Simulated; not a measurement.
TiB, first-principles data

TiB:
```yaml
crystal:
  lattice:
    - [6.06017, 0.00000, 0.00000]
    - [0.00000, 3.03273, 0.00000]
    - [0.00000, 0.00000, 4.52501]
  atoms:
    - { symbol: Ti, position: [0.67734, 0.25000, 0.37805] }
    - { symbol: Ti, position: [0.32266, 0.75000, 0.62195] }
    - { symbol: Ti, position: [0.82266, 0.75000, 0.87805] }
    - { symbol: Ti, position: [0.17734, 0.25000, 0.12195] }
    - { symbol: B, position: [0.53023, 0.25000, 0.89976] }
    - { symbol: B, position: [0.46977, 0.75000, 0.10024] }
    - { symbol: B, position: [0.96977, 0.75000, 0.39976] }
    - { symbol: B, position: [0.03023, 0.25000, 0.60024] }
```

Space group Pnma (No. 62); conventional cell a = 6.060 Å, b = 3.033 Å, c = 4.525 Å, α = β = γ = 90.00°.

Method: plane-wave PAW PBEsol. The cell and atoms are relaxed at this level. Other levels are named where they apply.

**Cell and energy**

```
Quantity                                                      Result
-----------------------------------------------------  -------------
Volume per atom                                             10.40 Å³
Density                                                   4.69 g/cm³
Formation energy from the elements (no fitted shifts)  -0.89 eV/atom
```

**Electronic structure**

```
Quantity                                                                    Result
------------------------------------  --------------------------------------------
Electronic character                                             metallic (no gap)
Density of states at the Fermi level  0.49 states/eV per atom (mean over ±0.08 eV)
```

**Mechanics**

```
Property                                                                                                                                    Value
--------------------------------------------  ---------------------------------------------------------------------------------------------------
Bulk modulus (Birch–Murnaghan fit)                                                                                                      2180 kbar
Pressure derivative B′                                                                                                                        4.1
Elastic constants (relaxed ions, GPa)         C11 = 435, C22 = 540, C33 = 443, C12 = 95.2, C13 = 118, C23 = 63.0, C44 = 204, C55 = 187, C66 = 233
Mechanical stability                                                                                       stable (all eigenvalues of C positive)
Hill bulk and shear moduli                                                                                                        219 and 199 GPa
Young's modulus                                                                                                                           458 GPa
Poisson's ratio                                                                                                                              0.15
Debye temperature from the elastic constants                                                                                                977 K
```

**Phonons**

```
Quantity                                       Result
-----------------------------  ----------------------
Highest zone-centre frequency                784 cm⁻¹
Zone-centre stability          no imaginary mode at Γ
```

Measured values beside these (the calculation is for a static lattice, so differences also hold thermal and zero-point effects unless the basis says static lattice):

| quantity | measured | PBEsol | basis and source |
|---|---|---|---|
| ΔH_f (eV/atom) | -0.83 | -0.89 | room temperature; 298 K; as given in Amanda Wang, Ryan Kingsbury, Matthew McDermott et al., Scientific Reports (2021), doi:10.1038/s41598-021-94550-5 |

The first step of the workflow began from a Materials Project structure, measured or hypothetical; the Crystallography Open Database files this formula in space group No. 62, but the cells were not matched. Whether it is the stable phase at ambient conditions was not checked. The cell was relaxed with PBEsol under the symmetry of its start. No spin polarisation was allowed. As this level gives no gap, shear constants depend on the k-mesh and smearing (Fermi–Dirac, 0.1 eV here). As this level gives no gap, phonon frequencies hold no LO–TO term and depend on the k-mesh and smearing (Fermi–Dirac, 0.1 eV here). The references are the lowest solids computed at this level, not always the standard phases.

Potentials: the later of the program's two PAW sets.
